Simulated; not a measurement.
# BH₄+ (triplet): trial inputs and their diagnosis

3 inputs are run for BH₄+ (triplet) as typed; the log has to tell whether the result can be used and what must change.

Method: the settings change from run to run; program: unnamed code, Gaussian basis.

13 further runs of the same task are left out: 5 that didn't finish, 8 set aside as unsound or not needed.

## (1) The system

The geometry is a PBE0/def2-TZVP stationary point (not a proven minimum).

5 atoms, charge 1, spin multiplicity 3.

Atoms are counted from 1 here; the program's logs count them from 0.

Bond lengths: B1–H2 1.256 Å, B1–H3 1.256 Å, B1–H4 1.256 Å, B1–H5 1.256 Å. Angles: H2–B1–H3 65.3°, H2–B1–H4 135.2°, H2–B1–H5 135.2°, H3–B1–H4 135.2°, H3–B1–H5 135.2°, H4–B1–H5 65.3°.

## (2) Input 1

in.yaml reads:

```yaml
crystal:
  periodic: [false, false, false]
  atoms:
    - {symbol: B, position_ang: [0.000000, 0.000000, 0.000000]}
    - {symbol: H, position_ang: [0.472475, 0.486295, 1.057304]}
    - {symbol: H, position_ang: [-0.485791, -0.470884, 1.058245]}
    - {symbol: H, position_ang: [-0.471913, 0.471402, -1.064277]}
    - {symbol: H, position_ang: [0.485229, -0.486813, -1.051272]}
basis:
  gaussian: {orbitals: "6-31G*"}
total_charge: 1
magnetization: {spin_polarized: false, initial_magnetization: 2}
correlation: {method: sc_nevpt2, electrons: valence, active_space: {window: {electrons: 8, orbitals: 2}}}
```

Command:

```bash
$ dft run in.yaml --threads 1 --pin off --events-out ev --progress --plain --max-ram 2393MiB
```

The program printed:

```text
Functional definition: HF
  name "HF"
  cite "Fock, Z. Phys. 61, 126 (1930) doi:10.1007/BF01340294"
  parent pbe
  exchange = exact_x
  correlation = 0
267 factors; integrals over basis functions are off by at most 6.1e-4 eV
mean field evaluation 1: about -719.9932 eV, gradient 1.1e1 eV
mean field evaluation 2: about -719.9972 eV, gradient 1.1e1 eV
mean field evaluation 4: about -720.4792 eV, gradient 3.8e-1 eV
mean field evaluation 8: about -720.4801 eV, gradient 1.1e-4 eV
mean field -720.48005633 eV, -26.4771537114 hartree, gradient 6.3e-7 eV, S^2 2.000000; 0 other end points of the search recorded, 0 dependent functions left out
reference -720.48005633 eV, -26.4771537114 hartree; 5, 3 occupied and 18, 20 virtual orbitals, 267 factors
Error: 8 electrons in 2 orbitals form no window around the highest filled level of the reference
```

Wall time 0.44 s (1 thread of Intel Xeon at 2.50GHz, shared host).

What is wrong: The run stopped with an error. The active window can't be built from these electrons and orbitals. Cure: choose counts that fit the spin, the electrons and the basis.

## (3) Input 2

in.yaml reads:

```yaml
crystal:
  periodic: [false, false, false]
  atoms:
    - {symbol: B, position_ang: [0.000000, 0.000000, 0.000000]}
    - {symbol: H, position_ang: [0.472475, 0.486295, 1.057304]}
    - {symbol: H, position_ang: [-0.485791, -0.470884, 1.058245]}
    - {symbol: H, position_ang: [-0.471913, 0.471402, -1.064277]}
    - {symbol: H, position_ang: [0.485229, -0.486813, -1.051272]}
basis:
  gaussian: {orbitals: "6-31G*"}
total_charge: 1
magnetization: {spin_polarized: false, initial_magnetization: 2}
hamiltonian: {pseudopotentials: {relativity: none}}
correlation: {active_space: {window: {electrons: 6, orbitals: 5}, fixed_orbitals: true}}
nroots: 3
output: {forces: true}
```

The command is unchanged.

The program printed:

```text
Error: YAML parse error: error: line 15 column 1: unknown field `nroots`, expected one of crystal, accuracy, basis, kpoints, hamiltonian, magnetization, projection, total_charge, correlation, batch, efield, external_charges, scf, relax, neb, saddle, md, ramp, phonons, dielectric, real_time, elastic, magnetic_configurations, gw, evaluate, workflow, output, checkpoint, execution
  --> <input>:15:1
   |
13 | hamiltonian: {pseudopotentials: {relativity: none}}
14 | correlation: {active_space: {window: {electrons: 6, orbitals: 5},…
15 | nroots: 3
   | ^ unknown field `nroots`, expected one of crystal, accuracy, basis, kpoints, hamiltonian, magnetization, projection, total_charge, correlation, batch, efield, external_charges, scf, relax, neb, saddle, md, ramp, phonons, dielectric, real_time, elastic, magnetic_configurations, gw, evaluate, workflow, output, checkpoint, execution
16 | output: {forces: true}
   |
```

Wall time 0.04 s (1 thread of Intel Xeon at 2.50GHz, shared host).

**Diagnosis.** The run was refused. The input holds a key that the program doesn't read here. Cure: remove it or spell it as the reference does.

## (4) Input 3

in.yaml reads:

```yaml
crystal:
  periodic: [false, false, false]
  atoms:
    - {symbol: B, position_ang: [0.000000, 0.000000, 0.000000]}
    - {symbol: H, position_ang: [0.472475, 0.486295, 1.057304]}
    - {symbol: H, position_ang: [-0.485791, -0.470884, 1.058245]}
    - {symbol: H, position_ang: [-0.471913, 0.471402, -1.064277]}
    - {symbol: H, position_ang: [0.485229, -0.486813, -1.051272]}
basis:
  gaussian: {orbitals: def2-SVP}
total_charge: 1
magnetization: {spin_polarized: false, initial_magnetization: 2}
correlation: {method: fic_mrcisd_q, electrons: valence, active_space: {window: {electrons: 2, orbitals: 1}}}
accuracy: high
```

Launched as before.

The program printed:

```text
Functional definition: HF
  name "HF"
  cite "Fock, Z. Phys. 61, 126 (1930) doi:10.1007/BF01340294"
  parent pbe
  exchange = exact_x
  correlation = 0
748 factors; integrals over basis functions are off by at most 3.0e-9 eV
mean field evaluation 1: about -719.7066 eV, gradient 1.1e1 eV
mean field evaluation 2: about -719.7081 eV, gradient 1.1e1 eV
mean field evaluation 4: about -720.2608 eV, gradient 3.8e-1 eV
mean field evaluation 8: about -720.2618 eV, gradient 1.5e-8 eV
mean field -720.26177504 eV, -26.4691320217 hartree, gradient 1.6e-8 eV, S^2 2.000000; 0 other end points of the search recorded, 0 dependent functions left out
reference -720.26177504 eV, -26.4691320217 hartree; 5, 3 occupied and 29, 31 virtual orbitals, 748 factors
Error: 2 electrons in 1 orbitals form no window around the highest filled level of the reference
```

It took 0.8 s on 1 thread of Intel Xeon at 2.50GHz, shared host.

Diagnosis: The run stopped with an error. The active window can't be built from these electrons and orbitals. Cure: choose counts that fit the spin, the electrons and the basis.

## (5) Summary

| input | level | ended | cause | time |
| --- | --- | --- | --- | --- |
| 1 | NEVPT2(8,2)/6-31G* | stopped by an error | the active window can't be built from these electrons and orbitals | 0.44 s |
| 2 | CASCI(6,5)/6-31G* | refused | the input holds a key that the program doesn't read here | 0.04 s |
| 3 | MRCISD+Q(2,1)/def2-SVP | stopped by an error | the active window can't be built from these electrons and orbitals | 0.8 s |

2 stopped by an error, 1 refused.
